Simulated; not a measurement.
GePd in space group Pnma (No. 62; Ge on 4c, Pd on 4c), r²SCAN in a plane-wave PAW code, all energies at zero smearing, with the estimated change up to a 700 eV cutoff added, with one set of potentials and settings (totals compare only within such a set). Cell of 8 atoms (4 Ge, 4 Pd): -45158.061 eV.

```
element             reference phase  E (eV/atom)
-------  --------------------------  -----------
Ge       Fd-3m, 2 atoms in the cell   -4302.9121
Pd       Fm-3m, 1 atoms in the cell   -6985.7628
```

Formation energy per atom, worked out: (-45158.061 − 4×(-4302.9121) − 4×(-6985.7628))/8 = -0.420 eV/atom (-41 kJ per mol of atoms), at 0 K, without zero-point energy or fitted corrections.

Measured, for comparison: ΔH_f (eV/atom) -0.48 [room temperature; 298 K; as given in Amanda Wang, Ryan Kingsbury, Matthew McDermott et al., Scientific Reports (2021), doi:10.1038/s41598-021-94550-5] against -0.42. The calculation is for a static lattice.

The workflow started from a Materials Project entry (that database holds measured and hypothetical structures alike); the Crystallography Open Database files this formula in space group No. 62, but the cells were not matched. Its standing as an ambient phase is unchecked. Symmetry was held in the r²SCAN relaxation; whether a distortion lowers the energy is not shown. No spin polarisation was allowed. The references are the lowest solids computed at this level, not always the standard phases.

Potentials: the earlier of the program's two PAW sets. The files were generated under PBE; for other functionals the program regenerates the frozen cores, and for LDA and PBEsol the local potential too.
